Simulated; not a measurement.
# P₂+ (doublet): the correlation ladder at distance P1–P2 = 1.598 Å, 6-31G

Aim: climb from Hartree-Fock through coupled cluster and multireference methods for P₂+ (doublet) at one geometry and basis, and see what each rung misses.

Method: 6-31G, core rule «outside noble gas», up to 10 orbitals frozen; program: unnamed code, Gaussian basis.

To be run: UHF; CCSD(T) on ROHF; CCSD(T) on UHF; BCCD(T) on ROHF; CISD as a restricted active space (open shells left free, so some higher excitations enter); CCSDT(Q) on ROHF; CCSDT(Q) on UHF; CISDTQ; CCSDTQ on ROHF; CCSDTQ on UHF; CASSCF and MRCISD+Q, 3 electrons in 3 orbitals; CASSCF and NEVPT2, 3 electrons in 3 orbitals; CASSCF and MRCISD+Q, 9 electrons in 8 orbitals; CASSCF and MRCISD+Q(relaxed), 9 electrons in 8 orbitals; CASSCF and NEVPT2, 9 electrons in 8 orbitals; Full CI.

36 further runs of the same task are left out: 8 for a known fault of the program, 23 that didn't finish, 5 set aside as unsound or not needed. Runs told in other sessions of the task aren't counted.

### 1 The geometry

The geometry derives from a PBE0/def2-TZVP stationary point (not a proven minimum). One bond is set to the value named and the two fragments are kept rigid.

2 atoms, charge 1, spin multiplicity 2.

Atoms are counted from 1 here; the program's logs count them from 0.

Bond lengths: P1–P2 1.598 Å.

In the tables R marks a restricted open-shell determinant and U an unrestricted one; 'pair' is the active space of 3 electrons in 3 orbitals; 'valence' is the active space of 9 electrons in 8 orbitals; energies count from the table's Hartree-Fock row.

### 2 UHF

in.yaml

```yaml
crystal:
  periodic: [false, false, false]
  atoms:
    - {symbol: P, position_ang: [0.000000, 0.000000, 0.000000]}
    - {symbol: P, position_ang: [0.000000, 0.000000, 1.598000]}
basis:
  gaussian: {orbitals: 6-31G}
total_charge: 1
magnetization: {spin_polarized: true, initial_magnetization: 1}
hamiltonian: {xc: hf}
output: {orbitals: {seedname: orbitals}}
```

Launch:

```
$ dft run in.yaml --threads 1 --pin off --events-out ev --progress --plain --max-ram 2393MiB
```

Log:

```text
Functional definition: HF
  name "HF"
  cite "Fock, Z. Phys. 61, 126 (1930) doi:10.1007/BF01340294"
  parent pbe
  exchange = exact_x
  correlation = 0
280 factors; integrals over basis functions are off by at most 9.4e-5 eV
mean field evaluation 1: about -18526.6344 eV, gradient 4.5e0 eV
mean field evaluation 2: about -18526.6532 eV, gradient 4.5e0 eV
mean field evaluation 4: about -18526.8593 eV, gradient 2.2e-1 eV
mean field evaluation 8: about -18526.8601 eV, gradient 2.9e-5 eV
mean field evaluation 16: about -18526.8656 eV, gradient 5.1e-5 eV
mean field evaluation 32: about -18526.5830 eV, gradient 1.7e0 eV
mean field evaluation 64: about -18522.8050 eV, gradient 1.2e1 eV
mean field evaluation 96: about -18525.7944 eV, gradient 3.9e-2 eV
mean field -18526.86557886 eV, -680.8497520627 hartree, gradient 1.8e-5 eV, S^2 0.853692; 3 other end points of the search recorded, 0 dependent functions left out
reference -18526.86557886 eV, -680.8497520627 hartree; 15, 14 occupied and 11, 12 virtual orbitals, 280 factors
Total energy: -18526.86557886 eV, -680.8497520627 hartree
```

It took 0.36 s on 1 thread of Arm Neoverse V1, shared host.

From the report: ⟨S²⟩ of the determinant 0.854 (pure doublet: 0.75).

### 3 CCSD(T) on ROHF

in.yaml

```yaml
crystal:
  periodic: [false, false, false]
  atoms:
    - {symbol: P, position_ang: [0.000000, 0.000000, 0.000000]}
    - {symbol: P, position_ang: [0.000000, 0.000000, 1.598000]}
basis:
  gaussian: {orbitals: 6-31G}
total_charge: 1
magnetization: {spin_polarized: false, initial_magnetization: 1}
correlation: {method: ccsd_t, electrons: outside_noble_gas}
```

The command is unchanged.

Log (excerpt; [...] marks lines left out):

```text
Functional definition: HF
  name "HF"
  cite "Fock, Z. Phys. 61, 126 (1930) doi:10.1007/BF01340294"
  parent pbe
[...]
280 factors; integrals over basis functions are off by at most 9.4e-5 eV
[...]
mean field -18526.69935930 eV, -680.8436436065 hartree, gradient 3.8e-7 eV, S^2 0.750000; 9 other end points of the search recorded, 0 dependent functions left out
[...]
determinant -18526.69935930 eV, -680.8436436065 hartree, with singles and doubles -18530.34636495 eV, -680.9776685920 hartree
determinant -18525.78322054 eV, -680.8099761279 hartree, with singles and doubles -18528.45702905 eV, -680.9082367783 hartree
10 core orbitals not correlated: weight in the atoms' cores, before any rotation towards them, 1.000 or more for the frozen orbitals, at most 0.000 for the correlated occupied ones
reference -18526.69935930 eV, -680.8436436065 hartree; 5, 4 occupied and 11, 12 virtual orbitals, 280 factors
second order -3.50313962 eV of doubles, -0.10047815 eV of singles
cycle   1  -3.64703118 eV  change   -2.6e-5 eV  update   1.7e-4
[...]
cycle   5  -3.64701931 eV  change   -9.0e-6 eV  update   2.8e-6
perturbative correction -0.09932160 eV, -0.0036500014 hartree
Total energy: -18530.44570021 eV, -680.9813190954 hartree
```

It took 1.1 s on 1 thread of Arm Neoverse V1, shared host.

From the report: correlation -3.7463 eV; T1 0.017; largest double amplitude 0.11.

### 4 CCSD(T) on UHF

in.yaml: that of step 3 with these lines changed.

```diff
@@ -8,3 +8,3 @@
 total_charge: 1
-magnetization: {spin_polarized: false, initial_magnetization: 1}
+magnetization: {spin_polarized: true, initial_magnetization: 1}
 correlation: {method: ccsd_t, electrons: outside_noble_gas}
```

The command is unchanged.

Log (excerpt; [...] marks lines left out):

```text
Functional definition: HF
  name "HF"
  cite "Fock, Z. Phys. 61, 126 (1930) doi:10.1007/BF01340294"
  parent pbe
[...]
280 factors; integrals over basis functions are off by at most 9.4e-5 eV
[...]
mean field -18526.86557886 eV, -680.8497520627 hartree, gradient 1.9e-6 eV, S^2 0.853678; 11 other end points of the search recorded, 0 dependent functions left out
determinant -18526.86557886 eV, -680.8497520627 hartree, with singles and doubles -18530.35857715 eV, -680.9781173823 hartree
determinant -18526.86008156 eV, -680.8495500404 hartree, with singles and doubles -18530.35869478 eV, -680.9781217050 hartree
determinant -18525.79448189 eV, -680.8103899750 hartree, with singles and doubles -18528.45735613 eV, -680.9082487982 hartree
determinant -18526.86557886 eV, -680.8497520627 hartree, with singles and doubles -18530.35758999 eV, -680.9780811047 hartree
determinant -18526.86008156 eV, -680.8495500404 hartree, with singles and doubles -18530.35883568 eV, -680.9781268829 hartree
[...]
10 core orbitals not correlated: weight in the atoms' cores, before any rotation towards them, 1.000 or more for the frozen orbitals, at most 0.000 for the correlated occupied ones
reference -18526.86008156 eV, -680.8495500404 hartree; 5, 4 occupied and 11, 12 virtual orbitals, 280 factors
second order -3.31921136 eV of doubles, -0.00000000 eV of singles
cycle   1  -3.49875197 eV  change    2.2e-6 eV  update   9.0e-7
perturbative correction -0.08908562 eV, -0.0032738363 hartree
Total energy: -18530.44791915 eV, -680.9814006399 hartree
```

Run time: 1.1 s. Hardware: 1 thread of Arm Neoverse V1, shared host.

From the report: ⟨S²⟩ of the determinant 0.767 (pure doublet: 0.75); correlation -3.5878 eV; T1 0.015; largest double amplitude 0.11.

### 5 BCCD(T) on ROHF

in.yaml: that of step 4 with these lines changed.

```diff
@@ -8,3 +8,3 @@
 total_charge: 1
-magnetization: {spin_polarized: true, initial_magnetization: 1}
-correlation: {method: ccsd_t, electrons: outside_noble_gas}
+magnetization: {spin_polarized: false, initial_magnetization: 1}
+correlation: {method: bccd_t, electrons: outside_noble_gas}
```

The command is unchanged.

Log (excerpt; [...] marks lines left out):

```text
Functional definition: HF
  name "HF"
  cite "Fock, Z. Phys. 61, 126 (1930) doi:10.1007/BF01340294"
  parent pbe
[...]
280 factors; integrals over basis functions are off by at most 9.4e-5 eV
[...]
mean field -18526.69935930 eV, -680.8436436065 hartree, gradient 3.8e-7 eV, S^2 0.750000; 9 other end points of the search recorded, 0 dependent functions left out
[...]
determinant -18526.69935930 eV, -680.8436436065 hartree, with singles and doubles -18530.34636495 eV, -680.9776685920 hartree
determinant -18525.78322054 eV, -680.8099761279 hartree, with singles and doubles -18528.45702905 eV, -680.9082367783 hartree
10 core orbitals not correlated: weight in the atoms' cores, before any rotation towards them, 1.000 or more for the frozen orbitals, at most 0.000 for the correlated occupied ones
reference -18526.69935930 eV, -680.8436436065 hartree; 5, 4 occupied and 11, 12 virtual orbitals, 280 factors
second order -3.50313962 eV of doubles, -0.10047815 eV of singles
cycle   1  -3.64601677 eV  change    9.9e-4 eV  update   2.3e-3
[...]
cycle   7  -3.64690319 eV  change   -4.2e-6 eV  update   2.5e-6
perturbative correction -0.09926953 eV, -0.0036480878 hartree
Total energy: -18530.44553202 eV, -680.9813129147 hartree
```

Wall time 1.4 s (1 thread of Arm Neoverse V1, shared host).

From the report: correlation -3.7462 eV; largest double amplitude 0.11.

### 6 CISD as a restricted active space (open shells left free, so some higher excitations enter)

in.yaml: that of step 5 with these lines changed.

```diff
@@ -9,2 +9,2 @@
 magnetization: {spin_polarized: false, initial_magnetization: 1}
-correlation: {method: bccd_t, electrons: outside_noble_gas}
+correlation: {active_space: {ras: {orbitals: [4, 1, 11], electrons: 9, max_holes: 2, max_particles: 2}, fixed_orbitals: true}}
```

Launched as before.

Log:

```text
Functional definition: HF
  name "HF"
  cite "Fock, Z. Phys. 61, 126 (1930) doi:10.1007/BF01340294"
  parent pbe
  exchange = exact_x
  correlation = 0
280 factors; integrals over basis functions are off by at most 9.4e-5 eV
mean field evaluation 1: about -18526.6320 eV, gradient 3.8e0 eV
mean field evaluation 2: about -18526.6504 eV, gradient 3.8e0 eV
mean field evaluation 4: about -18526.6993 eV, gradient 7.7e-2 eV
mean field evaluation 8: about -18526.6994 eV, gradient 1.3e-5 eV
mean field evaluation 16: about -18525.7832 eV, gradient 6.9e-7 eV
mean field evaluation 32: about -18526.6147 eV, gradient 1.0e0 eV
mean field -18526.69935930 eV, -680.8436436065 hartree, gradient 3.8e-7 eV, S^2 0.750000; 9 other end points of the search recorded, 0 dependent functions left out
reference -18526.69935930 eV, -680.8436436065 hartree; 15, 14 occupied and 11, 12 virtual orbitals, 280 factors
state -18530.09011644 eV, -680.9682516331 hartree
Total energy: -18530.09011644 eV, -680.9682516331 hartree
```

Wall time 0.6 s (1 thread of Arm Neoverse V1, shared host).

From the report: 733 determinants.

### 7 CCSDT(Q) on ROHF

in.yaml: that of step 6 with these lines changed.

```diff
@@ -9,2 +9,2 @@
 magnetization: {spin_polarized: false, initial_magnetization: 1}
-correlation: {active_space: {ras: {orbitals: [4, 1, 11], electrons: 9, max_holes: 2, max_particles: 2}, fixed_orbitals: true}}
+correlation: {method: ccsdt_q, electrons: outside_noble_gas}
```

Same command.

Log (excerpt; [...] marks lines left out):

```text
Functional definition: HF
  name "HF"
  cite "Fock, Z. Phys. 61, 126 (1930) doi:10.1007/BF01340294"
  parent pbe
[...]
493 factors; integrals over basis functions are off by at most 4.0e-8 eV
[...]
mean field -18526.69953443 eV, -680.8436500425 hartree, gradient 3.8e-7 eV, S^2 0.750000; 9 other end points of the search recorded, 0 dependent functions left out
[...]
determinant -18526.69953443 eV, -680.8436500425 hartree, with singles and doubles -18530.34650946 eV, -680.9776739026 hartree
determinant -18525.78335196 eV, -680.8099809575 hartree, with singles and doubles -18528.45715005 eV, -680.9082412249 hartree
10 core orbitals not correlated: weight in the atoms' cores, before any rotation towards them, 1.000 or more for the frozen orbitals, at most 0.000 for the correlated occupied ones
reference -18526.69953443 eV, -680.8436500425 hartree; 5, 4 occupied and 11, 12 virtual orbitals, 493 factors
second order -3.50315505 eV of doubles, -0.10047831 eV of singles
cycle   1  -3.41256085 eV  change    1.9e-1 eV  update   8.1e-2
[...]
cycle  13  -3.75828402 eV  change   -1.9e-7 eV  update   7.7e-7
perturbative correction -0.04379704 eV, -0.0016095115 hartree
Total energy: -18530.50161550 eV, -680.9833739445 hartree
```

Run time: 4.3 s. Hardware: 1 thread of Arm Neoverse V1, shared host.

From the report: correlation -3.8021 eV; T1 0.017; largest double amplitude 0.11.

### 8 CCSDT(Q) on UHF

in.yaml: that of step 7 with these lines changed.

```diff
@@ -8,3 +8,3 @@
 total_charge: 1
-magnetization: {spin_polarized: false, initial_magnetization: 1}
+magnetization: {spin_polarized: true, initial_magnetization: 1}
 correlation: {method: ccsdt_q, electrons: outside_noble_gas}
```

Launched as before.

Log (excerpt; [...] marks lines left out):

```text
Functional definition: HF
  name "HF"
  cite "Fock, Z. Phys. 61, 126 (1930) doi:10.1007/BF01340294"
  parent pbe
[...]
493 factors; integrals over basis functions are off by at most 4.0e-8 eV
[...]
mean field -18526.86574986 eV, -680.8497583466 hartree, gradient 2.5e-6 eV, S^2 0.853639; 11 other end points of the search recorded, 0 dependent functions left out
determinant -18526.86574986 eV, -680.8497583466 hartree, with singles and doubles -18530.35872253 eV, -680.9781227247 hartree
determinant -18526.86025752 eV, -680.8495565069 hartree, with singles and doubles -18530.35883943 eV, -680.9781270208 hartree
determinant -18525.79461344 eV, -680.8103948092 hartree, with singles and doubles -18528.45747736 eV, -680.9082532532 hartree
determinant -18526.86574986 eV, -680.8497583466 hartree, with singles and doubles -18530.35773593 eV, -680.9780864677 hartree
determinant -18526.86025752 eV, -680.8495565069 hartree, with singles and doubles -18530.35897997 eV, -680.9781321854 hartree
[...]
10 core orbitals not correlated: weight in the atoms' cores, before any rotation towards them, 1.000 or more for the frozen orbitals, at most 0.000 for the correlated occupied ones
reference -18526.86025752 eV, -680.8495565069 hartree; 5, 4 occupied and 11, 12 virtual orbitals, 493 factors
second order -3.31922483 eV of doubles, -0.00000000 eV of singles
cycle   1  -3.26464657 eV  change    5.5e-2 eV  update   8.0e-2
[...]
cycle  13  -3.59913793 eV  change    4.9e-7 eV  update   6.6e-7
perturbative correction -0.04068149 eV, -0.0014950173 hartree
Total energy: -18530.50007694 eV, -680.9833174034 hartree
```

Run time: 3.6 s. Hardware: 1 thread of Arm Neoverse V1, shared host.

From the report: ⟨S²⟩ of the determinant 0.767 (pure doublet: 0.75); correlation -3.6398 eV; T1 0.014; largest double amplitude 0.11.

### 9 CISDTQ

in.yaml

```yaml
crystal:
  periodic: [false, false, false]
  atoms:
    - {symbol: P, position_ang: [0.000000, 0.000000, 0.000000]}
    - {symbol: P, position_ang: [0.000000, 0.000000, 1.598000]}
basis:
  gaussian: {orbitals: 6-31G}
total_charge: 1
magnetization: {spin_polarized: false, initial_magnetization: 1}
correlation: {active_space: {ras: {orbitals: [4, 1, 11], electrons: 9, max_holes: 4, max_particles: 4}, fixed_orbitals: true}}
```

Same command.

Log:

```text
Functional definition: HF
  name "HF"
  cite "Fock, Z. Phys. 61, 126 (1930) doi:10.1007/BF01340294"
  parent pbe
  exchange = exact_x
  correlation = 0
280 factors; integrals over basis functions are off by at most 9.4e-5 eV
mean field evaluation 1: about -18526.6320 eV, gradient 3.8e0 eV
mean field evaluation 2: about -18526.6504 eV, gradient 3.8e0 eV
mean field evaluation 4: about -18526.6993 eV, gradient 7.7e-2 eV
mean field evaluation 8: about -18526.6994 eV, gradient 1.3e-5 eV
mean field evaluation 16: about -18525.7832 eV, gradient 6.9e-7 eV
mean field evaluation 32: about -18526.6147 eV, gradient 1.0e0 eV
mean field -18526.69935930 eV, -680.8436436065 hartree, gradient 3.8e-7 eV, S^2 0.750000; 9 other end points of the search recorded, 0 dependent functions left out
reference -18526.69935930 eV, -680.8436436065 hartree; 15, 14 occupied and 11, 12 virtual orbitals, 280 factors
state -18530.48034384 eV, -680.9825922256 hartree
Total energy: -18530.48034384 eV, -680.9825922256 hartree
```

It took 4 s on 1 thread of Arm Neoverse V1, shared host.

From the report: 65,533 determinants.

### 10 CCSDTQ on ROHF

in.yaml: that of step 9 with these lines changed.

```diff
@@ -9,2 +9,2 @@
 magnetization: {spin_polarized: false, initial_magnetization: 1}
-correlation: {active_space: {ras: {orbitals: [4, 1, 11], electrons: 9, max_holes: 4, max_particles: 4}, fixed_orbitals: true}}
+correlation: {method: ccsdtq, electrons: outside_noble_gas}
```

The command is unchanged.

Log (excerpt; [...] marks lines left out):

```text
Functional definition: HF
  name "HF"
  cite "Fock, Z. Phys. 61, 126 (1930) doi:10.1007/BF01340294"
  parent pbe
[...]
493 factors; integrals over basis functions are off by at most 4.0e-8 eV
[...]
mean field -18526.69953443 eV, -680.8436500425 hartree, gradient 3.8e-7 eV, S^2 0.750000; 9 other end points of the search recorded, 0 dependent functions left out
[...]
determinant -18526.69953443 eV, -680.8436500425 hartree, with singles and doubles -18530.34650946 eV, -680.9776739026 hartree
determinant -18525.78335196 eV, -680.8099809575 hartree, with singles and doubles -18528.45715005 eV, -680.9082412249 hartree
10 core orbitals not correlated: weight in the atoms' cores, before any rotation towards them, 1.000 or more for the frozen orbitals, at most 0.000 for the correlated occupied ones
reference -18526.69953443 eV, -680.8436500425 hartree; 5, 4 occupied and 11, 12 virtual orbitals, 493 factors
second order -3.50315505 eV of doubles, -0.10047831 eV of singles
cycle   1  -3.41256085 eV  change    1.9e-1 eV  update   8.3e-2
[...]
cycle  14  -3.79701274 eV  change    8.9e-7 eV  update   1.1e-6
Total energy: -18530.49654718 eV, -680.9831876871 hartree
```

Run time: 28 s. Hardware: 1 thread of Arm Neoverse V1, shared host; peak memory 0.3 GiB.

From the report: correlation -3.7970 eV; T1 0.017; largest double amplitude 0.12.

### 11 CCSDTQ on UHF

in.yaml: that of step 10 with these lines changed.

```diff
@@ -8,3 +8,3 @@
 total_charge: 1
-magnetization: {spin_polarized: false, initial_magnetization: 1}
+magnetization: {spin_polarized: true, initial_magnetization: 1}
 correlation: {method: ccsdtq, electrons: outside_noble_gas}
```

Launched as before.

Log (excerpt; [...] marks lines left out):

```text
Functional definition: HF
  name "HF"
  cite "Fock, Z. Phys. 61, 126 (1930) doi:10.1007/BF01340294"
  parent pbe
[...]
493 factors; integrals over basis functions are off by at most 4.0e-8 eV
[...]
mean field -18526.86574986 eV, -680.8497583466 hartree, gradient 2.5e-6 eV, S^2 0.853639; 11 other end points of the search recorded, 0 dependent functions left out
determinant -18526.86574986 eV, -680.8497583466 hartree, with singles and doubles -18530.35872253 eV, -680.9781227247 hartree
determinant -18526.86025752 eV, -680.8495565069 hartree, with singles and doubles -18530.35883943 eV, -680.9781270208 hartree
determinant -18525.79461344 eV, -680.8103948092 hartree, with singles and doubles -18528.45747736 eV, -680.9082532532 hartree
determinant -18526.86574986 eV, -680.8497583466 hartree, with singles and doubles -18530.35773593 eV, -680.9780864677 hartree
determinant -18526.86025752 eV, -680.8495565069 hartree, with singles and doubles -18530.35897997 eV, -680.9781321854 hartree
[...]
10 core orbitals not correlated: weight in the atoms' cores, before any rotation towards them, 1.000 or more for the frozen orbitals, at most 0.000 for the correlated occupied ones
reference -18526.86025752 eV, -680.8495565069 hartree; 5, 4 occupied and 11, 12 virtual orbitals, 493 factors
second order -3.31922483 eV of doubles, -0.00000000 eV of singles
cycle   1  -3.26464657 eV  change    5.5e-2 eV  update   8.1e-2
[...]
cycle  14  -3.63687225 eV  change    7.3e-7 eV  update   1.0e-6
Total energy: -18530.49712977 eV, -680.9832090968 hartree
```

Run time: 28 s. Hardware: 1 thread of Arm Neoverse V1, shared host; peak memory 0.3 GiB.

From the report: ⟨S²⟩ of the determinant 0.767 (pure doublet: 0.75); correlation -3.6369 eV; T1 0.014; largest double amplitude 0.12.

### 12 CASSCF and MRCISD+Q, 3 electrons in 3 orbitals

in.yaml

```yaml
crystal:
  periodic: [false, false, false]
  atoms:
    - {symbol: P, position_ang: [0.000000, 0.000000, 0.000000]}
    - {symbol: P, position_ang: [0.000000, 0.000000, 1.598000]}
basis:
  gaussian: {orbitals: 6-31G}
total_charge: 1
magnetization: {spin_polarized: false, initial_magnetization: 1}
correlation: {method: fic_mrcisd_q, electrons: outside_noble_gas, active_space: {window: {electrons: 3, orbitals: 3}}}
```

Same command.

Log (excerpt; [...] marks lines left out):

```text
Functional definition: HF
  name "HF"
  cite "Fock, Z. Phys. 61, 126 (1930) doi:10.1007/BF01340294"
  parent pbe
[...]
280 factors; integrals over basis functions are off by at most 9.4e-5 eV
[...]
mean field -18526.69935930 eV, -680.8436436065 hartree, gradient 3.8e-7 eV, S^2 0.750000; 9 other end points of the search recorded, 0 dependent functions left out
reference -18526.69935930 eV, -680.8436436065 hartree; 15, 14 occupied and 11, 12 virtual orbitals, 280 factors
state -18527.27057664 eV, -680.8646354564 hartree
contracted CI cycle   1: correlation 0.00000000 eV, 0.0000000000 hartree, residual 1.08e1 eV
contracted CI cycle   2: correlation -2.65910331 eV, -0.0977202442 hartree, residual 2.55e0 eV
contracted CI cycle   3: correlation -2.85622314 eV, -0.1049642644 hartree, residual 7.99e-1 eV
contracted CI cycle   4: correlation -2.87881477 eV, -0.1057944914 hartree, residual 3.14e-1 eV
contracted CI cycle   5: correlation -2.88182652 eV, -0.1059051714 hartree, residual 1.03e-1 eV
contracted CI cycle   6: correlation -2.88212636 eV, -0.1059161902 hartree, residual 3.38e-2 eV
contracted CI cycle   7: correlation -2.88216072 eV, -0.1059174527 hartree, residual 1.19e-2 eV
contracted CI cycle   8: correlation -2.88216525 eV, -0.1059176192 hartree, residual 3.77e-3 eV
contracted CI cycle   9: correlation -2.88216573 eV, -0.1059176371 hartree, residual 1.33e-3 eV
state -18527.27057664 eV, -680.8646354564 hartree; corrected -18530.40802447 eV, -680.9799345376 hartree
Total energy: -18530.40802447 eV, -680.9799345376 hartree
```

Wall time 1.2 s (1 thread of Arm Neoverse V1, shared host).

From the report: 4 determinants; active occupations 1.93, 1.01, 0.06.

(Part 1 of 2 ends here.)
